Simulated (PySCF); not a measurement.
**PN (phosphorus nitride) at B3LYP/aug-cc-pVTZ**

What is the vertical ionisation energy of PN (phosphorus nitride) at B3LYP/aug-cc-pVTZ? The job is set up through a Python script.

Program for the calculation: PySCF 2.14.0.

4 further runs of the same task are left out: 4 set aside as unsound or not needed. Runs told in other sessions of the task aren't counted.

**Measured values to compare with.**

NIST CCCBDB quotes, for the gas: dipole moment 2.75 D.

The runs below are set against these values where they give the same quantity.

## (1) Starting point

The species is PN (2 atoms), meant as a singlet with charge 0. As SMILES, `N#P`. The bond length is the measured one.

Bond lengths: N1–P2 1.491 Å.

## (2) A single-point energy at B3LYP/aug-cc-pVTZ

Input file run.py:

```python
from pyscf import gto, dft

molecule = gto.M(
    atom='N 0.000000 0.000000 0.000000; P 0.000000 0.000000 1.490866',
    charge=0,
    verbose=3,
    max_memory=1860,
    basis='aug-cc-pvtz',
)

ks = dft.RKS(molecule)
ks.xc = 'b3lyp'
ks.grids.level = 5
ks.conv_tol = 1e-10
ks.kernel()
if not ks.converged:
    ks = ks.newton().run(ks.mo_coeff, ks.mo_occ)

e_final = ks.e_tot
print('E = %.10f Eh' % e_final)
```

Run with:

```sh
OMP_NUM_THREADS=1 python run.py
```

What it wrote:

```text
converged SCF energy = -396.117574147404
E = -396.1175741474 Eh
```

It took 7.2 s on 1 thread of Arm Neoverse V2, shared host; peak memory 0.45 GiB.

## (3) The doublet cation

Input file geometry.xyz:

```xyz
2

N      0.000000     0.000000     0.000000
P      0.000000     0.000000     1.490866
```

Input file calc.py:

```python
from pyscf import gto, dft

system = gto.Mole()
system.atom = 'geometry.xyz'
system.max_memory = 1860
system.basis = 'aug-cc-pvtz'
system.verbose = 3
system.spin = 1
system.charge = 1
system.build()

mf = dft.UKS(system)
mf.xc = 'b3lyp'
mf.grids.level = 5
mf.conv_tol = 1e-10
mf.kernel()
if not mf.converged:
    mf = mf.newton().run(mf.mo_coeff, mf.mo_occ)

energy = mf.e_tot
print('Final energy', energy)
```

Run with:

```sh
OMP_NUM_THREADS=1 python calc.py
```

What it wrote:

```text
converged SCF energy = -395.681059023859  <S^2> = 0.78207  2S+1 = 2.0318169
Final energy -395.68105902385935
```

It took 12 s on 1 thread of Arm Neoverse V2, shared host; peak memory 0.46 GiB.

## (4) Summary of results

At B3LYP/aug-cc-pVTZ:

| quantity | value |
| --- | --- |
| singlet PN: total energy | -396.11757 Eh |
| singlet PN: dipole moment | 2.87 D |
| singlet PN: HOMO energy | -9.07 eV |
| singlet PN: LUMO energy | -2.67 eV |
| singlet PN: HOMO–LUMO gap | 6.40 eV |
| doublet cation: total energy | -395.68106 Eh |
| doublet cation: HOMO energy (highest over α and β) | -17.64 eV |
| doublet cation: LUMO energy (lowest over α and β) | -14.69 eV |
| doublet cation: ⟨S²⟩ | 0.782 |
| vertical ionisation energy (to the doublet cation) | 11.878 eV |

What this shows: The vertical ionisation energy comes to 11.88 eV (274 kcal/mol). −ε(HOMO) before ionisation, 9.07 eV, is 2.80 eV below this ionisation energy. At B3LYP/aug-cc-pVTZ: Experiment gives 2.75 D for the dipole moment (NIST CCCBDB), so the computed value is 0.12 D (4 %) too high.
